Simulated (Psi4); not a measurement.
# r2SCAN/6-31G(d) (spherical functions) run of C3H6O (oxetane)

What is the vertical ionisation energy of C3H6O (oxetane) at r2SCAN/6-31G* (spherical functions)? 

Program for the calculation: Psi4 1.11.

**Experimental background.**

From NIST CCCBDB, for the gas: dipole moment 1.94 D.

The results are compared with them further down.

### Step 1. Starting point

C3H6O: 10 atoms, total charge 0, spin state singlet. SMILES: `C1COC1`. The shape is that of a PBE0-D4/def2-TZVP optimisation.

Bond lengths: C1–C2 1.532 Å, C2–O3 1.434 Å, C1–C4 1.532 Å, O3–C4 1.434 Å, C1–H5 1.089 Å, C1–H6 1.089 Å, C2–H7 1.095 Å, C2–H8 1.095 Å, C4–H9 1.095 Å, C4–H10 1.095 Å. Some angles: C1–C2–O3 91.9°, C2–C1–C4 84.4°, C2–O3–C4 91.7°, C1–C4–O3 91.9°, C1–C2–H7 115.7°, C1–C2–H8 115.8°, O3–C2–H7 111.7°, O3–C2–H8 111.8°, C2–C1–H5 115.3°, C2–C1–H6 115.5°.

### Step 2. Energy and forces at r2SCAN/6-31G(d) (spherical functions)

run.py reads:

```python
import psi4

psi4.set_memory(2200000000)
psi4.set_num_threads(1)
psi4.set_output_file('psi4.out', False)

mol = psi4.geometry("""
0 1
C
C 1 1.531559
O 2 1.433955 1 91.92341
C 3 1.433956 2 91.71893 1 0.66949
H 1 1.08905 2 115.25435 3 114.70598
H 1 1.089007 5 109.31838 4 132.01987
H 2 1.094993 3 111.74594 4 -118.01098
H 2 1.094769 7 108.96611 3 124.01948
H 4 1.094982 3 111.7463 2 118.00979
H 4 1.094773 9 108.96805 3 -124.02123
symmetry c1
no_reorient
no_com
""")

options = {'basis': '6-31G*', 'puream': True, 'e_convergence': 1e-09, 'd_convergence': 1e-08, 'scf_type': 'pk', 'dft_radial_points': 99, 'dft_spherical_points': 590}
psi4.set_options(options)

result, w = psi4.gradient('r2scan', return_wfn=True)
psi4.oeprop(w, 'MAYER_INDICES', 'WIBERG_LOWDIN_INDICES', 'LOWDIN_CHARGES')
print('gradient / Eh bohr^-1')
print(result.np.round(6))
print(f'energy = {w.energy():.10f} Eh')
```

The run is started by

```sh
$ python run.py
```

psi4.out:

```text
[...]
  Running in c1 symmetry.
[...]
  Nuclear repulsion =  128.774418385343807
[...]
  Multiplicity = 1
[...]
  Nalpha       = 16
  Nbeta        = 16
[...]
    Number of basis functions: 68
[...]
   @RKS iter   1:  -192.74768283951801   -1.28336e-01   9.77720e-03 DIIS/ADIIS
[...]
   @RKS iter  10:  -192.98145941519587   -1.28750e-11   9.96645e-09 DIIS
[...]
    Orbital Energies [Eh]
    ---------------------
    Doubly Occupied:
       1A    -18.953019     2A    -10.083259     3A    -10.083252
       4A    -10.042317     5A     -1.001315     6A     -0.709443
       7A     -0.655308     8A     -0.525819     9A     -0.465351
      10A     -0.452348    11A     -0.408094    12A     -0.368087
      13A     -0.339689    14A     -0.298160    15A     -0.267452
      16A     -0.203619
[...]
  @RKS Final Energy:  -192.98145941519587
   => Energetics <=
    Nuclear Repulsion Energy =            128.7744183853438074
    One-Electron Energy =                -516.1714939319911082
    Two-Electron Energy =                 221.4487113890339174
    DFT Exchange-Correlation Energy =     -27.0330952575824526
    Empirical Dispersion Energy =           0.0000000000000000
    VV10 Nonlocal Energy =                  0.0000000000000000
    Total Energy =                       -192.9814594151958715
[...]
 Multipole Moments:
 ------------------------------------------------------------------------------------
     Multipole            Electronic (a.u.)      Nuclear  (a.u.)        Total (a.u.)
 ------------------------------------------------------------------------------------
 L = 1.  Multiply by 2.5417464519 to convert [e a0] to [Debye]
 Dipole X            :         -0.0157652            0.0186752            0.0029099
 Dipole Y            :         -1.4731040            1.9864777            0.5133736
 Dipole Z            :          1.6235272           -2.1893714           -0.5658442
 Magnitude           :                                                    0.7640292
[...]
  -Total Gradient:
     Atom            X                  Y                   Z
    ------   -----------------  -----------------  -----------------
       1       -0.000015764537    -0.002602284038     0.002875517629
       2       -0.000019074007    -0.003142304954    -0.000467837938
       3        0.000151869567     0.007785722821    -0.008579149064
       4       -0.000054101049     0.000759278285     0.003080426571
       5        0.002895985261    -0.001478722241     0.001663251886
       6       -0.002864557779    -0.001576798352     0.001701955019
       7       -0.002738093766    -0.001622610686    -0.001609922144
       8        0.002734042343    -0.001589152229    -0.001648656994
       9       -0.002778726463     0.001731906338     0.001430563158
      10        0.002692504616     0.001828809455     0.001450468113
[...]
```

Standard output:

```text
gradient / Eh bohr^-1
[[-1.600e-05 -2.602e-03  2.876e-03]
 [-1.900e-05 -3.142e-03 -4.680e-04]
 [ 1.520e-04  7.786e-03 -8.579e-03]
 [-5.400e-05  7.590e-04  3.080e-03]
 [ 2.896e-03 -1.479e-03  1.663e-03]
 [-2.865e-03 -1.577e-03  1.702e-03]
 [-2.738e-03 -1.623e-03 -1.610e-03]
 [ 2.734e-03 -1.589e-03 -1.649e-03]
 [-2.779e-03  1.732e-03  1.431e-03]
 [ 2.693e-03  1.829e-03  1.450e-03]]
energy = -192.9814594152 Eh
```

Wall time 31 s (1 thread of Intel Xeon 6975P-C (Granite Rapids), shared host); peak memory 1.6 GiB.

### Step 3. The doublet cation at the same level

run.py reads:

```python
import psi4

psi4.set_memory('2200 MB')
psi4.set_num_threads(1)
psi4.core.set_output_file('psi4.out', False)

mol = psi4.geometry("""
1 2
C     -0.599130     0.517750    -0.075190
C     -0.419380    -0.997090     0.061270
O      1.008280    -0.871970     0.109830
C      0.930030     0.555770     0.001820
H     -1.025190     0.851830    -1.020120
H     -1.121860     1.003500     0.747450
H     -0.819130    -1.441330     0.978800
H     -0.745780    -1.595590    -0.795340
H      1.348230     1.052830     0.883310
H      1.443940     0.924300    -0.891830
symmetry c1
no_reorient
no_com
""")

psi4.set_options({
    'basis': '6-31G*',
    'reference': 'uks',
    'puream': True,
    'e_convergence': 1e-09,
    'd_convergence': 1e-08,
    'scf_type': 'pk',
    'dft_radial_points': 99,
    'dft_spherical_points': 590,
    'maxiter': 100,
})

E, wfn = psi4.gradient('r2scan', return_wfn=True)
psi4.oeprop(wfn, 'WIBERG_LOWDIN_INDICES', 'QUADRUPOLE', 'MULLIKEN_CHARGES', title='R2SCAN')
print('gradient / Eh bohr^-1')
print(E.np.round(6))
print(f'energy = {wfn.energy():.10f} Eh')
```

The run is started by

```sh
$ python run.py
```

psi4.out:

```text
[...]
  Running in c1 symmetry.
[...]
  Nuclear repulsion =  128.774432063293631
[...]
  Multiplicity = 2
[...]
  Nalpha       = 16
  Nbeta        = 15
[...]
    Number of basis functions: 68
[...]
   @UKS iter   1:  -192.50811672723279    1.11231e-01   7.57974e-03 DIIS/ADIIS
[...]
   @UKS iter  15:  -192.64304280247310   -8.81073e-13   5.26070e-09 DIIS
[...]
   @S^2 Observed:                7.547537981E-01
[...]
  @UKS Final Energy:  -192.64304280247310
   => Energetics <=
    Nuclear Repulsion Energy =            128.7744320632936308
    One-Electron Energy =                -507.3079693831773511
    Two-Electron Energy =                 212.5400992487437293
    DFT Exchange-Correlation Energy =     -26.6496047313330777
    Empirical Dispersion Energy =           0.0000000000000000
    VV10 Nonlocal Energy =                  0.0000000000000000
    Total Energy =                       -192.6430428024731043
[...]
  -Total Gradient:
     Atom            X                  Y                   Z
    ------   -----------------  -----------------  -----------------
       1       -0.006523098043     0.005592873224    -0.001810611665
       2        0.009188089816    -0.028476359209     0.003566524597
       3       -0.007883180256     0.006799198136    -0.001356917953
       4        0.029606346285    -0.004987641211     0.002674799804
       5        0.002292151214    -0.001837379301     0.003991099631
       6        0.002708400209    -0.002470735884    -0.003091406147
       7       -0.003742171405     0.009801247485    -0.005582410016
       8       -0.004158710072     0.010761598832     0.003299984374
       9       -0.010438068638     0.002097863797    -0.005292160359
      10       -0.011105778022     0.002768069127     0.003602750839
[...]
 Multipole Moments:
 ------------------------------------------------------------------------------------
     Multipole            Electronic (a.u.)      Nuclear  (a.u.)        Total (a.u.)
 ------------------------------------------------------------------------------------
 L = 1.  Multiply by 2.5417464519 to convert [e a0] to [Debye]
 Dipole X            :        -12.4451229           12.5016155            0.0564926
 Dipole Y            :         10.7637526          -10.8123326           -0.0485800
 Dipole Z            :         -1.3247467            1.3385119            0.0137652
 Magnitude           :                                                    0.0757688
 L = 2.  Multiply by 1.3450342976 to convert [e a0^2] to [Debye ang]
 Quadrupole XX       :        -98.8575948           85.6027604          -13.2548344
 Quadrupole XY       :          3.4734411           -0.5672636            2.9061774
[...]
```

The script printed:

```text
gradient / Eh bohr^-1
[[-0.006523  0.005593 -0.001811]
 [ 0.009188 -0.028476  0.003567]
 [-0.007883  0.006799 -0.001357]
 [ 0.029606 -0.004988  0.002675]
 [ 0.002292 -0.001837  0.003991]
 [ 0.002708 -0.002471 -0.003091]
 [-0.003742  0.009801 -0.005582]
 [-0.004159  0.010762  0.0033  ]
 [-0.010438  0.002098 -0.005292]
 [-0.011106  0.002768  0.003603]]
energy = -192.6430428025 Eh
```

Run time: 58 s. Hardware: 1 thread of Intel Xeon 6975P-C (Granite Rapids), shared host; peak memory 1.5 GiB.

### Step 4. What came out

Level: r2SCAN/6-31G* (spherical functions).

| quantity | value |
| --- | --- |
| singlet C3H6O: total energy | -192.98146 Eh |
| singlet C3H6O: dipole moment | 1.94 D |
| singlet C3H6O: HOMO energy | -5.54 eV |
| singlet C3H6O: LUMO energy | 1.94 eV |
| singlet C3H6O: HOMO–LUMO gap | 7.48 eV |
| singlet C3H6O: largest force on an atom | 0.596 eV/Å |
| doublet cation: total energy | -192.64304 Eh |
| doublet cation: HOMO energy (highest over α and β) | -14.47 eV |
| doublet cation: LUMO energy (lowest over α and β) | -12.71 eV |
| doublet cation: ⟨S²⟩ | 0.755 |
| doublet cation: largest force on an atom | 1.550 eV/Å |
| vertical ionisation energy (to the doublet cation) | 9.209 eV |

**Reading.** Removing an electron at fixed nuclei costs 9.21 eV (212 kcal/mol). The largest force (singlet C3H6O) is 0.60 eV/Å: the shape isn't a stationary point for this species at this level. The negative HOMO energy of the first species, 5.54 eV, lies 3.67 eV below that difference. At r2SCAN/6-31G*: Experiment gives 1.94 D for the dipole moment (NIST CCCBDB), so the computed value is within 0.01 D. Mulliken charges (doublet cation) run from -0.46 on C1 to +0.33 on H7; they depend strongly on the basis.
